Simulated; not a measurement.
In the unnamed program at the PBE level (PAW), BaS in the rock salt structure (Fm-3m) relaxes to a = 6.429 Å. Ba has 6 nearest neighbours from 3.21 Å (octahedral); S has 6 nearest neighbours from 3.21 Å (octahedral). Against the elements it lies at -2.13 eV/atom, with no fitted shifts.

It is gapped at this level: 2.23 eV (indirect). The valence maximum lies at Γ and the conduction minimum at X (3 equivalent valleys). The screened hybrid HSE06 puts the gap at 3.14 eV. Gap from PBE with spin–orbit coupling: 2.19 eV. Electrons at the band edge weigh 0.34, 0.34, 1.3 mₑ (principal values).

An equation-of-state fit gives a bulk modulus of 41.7 GPa. The relaxed-ion elastic constants in GPa are C11 = 89.7, C12 = 17.7, C44 = 18.7. The elastic constants imply a Debye temperature near 247 K. Perturbation theory gives ε∞ = 4.75. Letting the ions move raises it to ε0 = 15.3. Born charges are Ba +2.60, S -2.60 e. The phonon dispersion is stable (no imaginary branch). Without the LO–TO term the highest mode at Γ lies at 135 cm⁻¹. Bader charges are Ba +1.42, S -1.42 e.

Measured, for comparison: gap (eV) 3.88 [optical gap; below room temperature; 113 K; as given in M J Lucero, T M Henderson, G E Scuseria, Journal of Physics Condensed Matter (2012), arXiv:1111.4515] against 2.23 (2.19 with spin–orbit coupling); HSE06 3.14; a (Å) 6.389 [room temperature; as given in M J Lucero, T M Henderson, G E Scuseria, Journal of Physics Condensed Matter (2012), arXiv:1111.4515] against 6.429; ω_TO (cm⁻¹) 150 [temperature not stated; as given in S. C. Rakesh Roshan, N. Yedukondalu, Rajmohan Muthaiah et al., ACS Applied Energy Materials (2021), arXiv:2110.13857] against 135. The calculation is for a static lattice.

The PBE relaxation kept the symmetry of its start. The references are the lowest solids computed at this level, not always the standard phases. Spin–orbit coupling is left out wherever it is not named.

Potentials: the later of the program's two PAW sets.
